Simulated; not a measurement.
LiCl (rock salt, Fm-3m), PBE in a plane-wave PAW code, all energies at zero smearing, with the estimated change up to a 700 eV cutoff added, with one set of potentials and settings (totals compare only within such a set). Cell of 2 atoms (1 Li, 1 Cl): -1287.834 eV.

| element | reference phase | E (eV/atom) |
|---|---|---|
| Li | Fm-3m, 1 atoms in the cell | -204.6902 |
| Cl | Cmce, 4 atoms in the cell | -1079.4982 |

Formation energy per atom, worked out: (-1287.834 − 1×(-204.6902) − 1×(-1079.4982))/2 = -1.823 eV/atom (-176 kJ per mol of atoms), at 0 K, without zero-point energy or fitted corrections.

Measured, for comparison: ΔH_f (eV/atom) -2.12 [room temperature; 298 K; as given in Yubo Zhang, Daniil A. Kitchaev, Julia Yang et al., npj Computational Materials (2018), doi:10.1038/s41524-018-0065-z] against -1.82. The calculation is for a static lattice.

The PBE relaxation kept the symmetry of its start. The references are the lowest solids computed at this level, not always the standard phases (solids in place of the gases).

Potentials: the later of the program's two PAW sets.
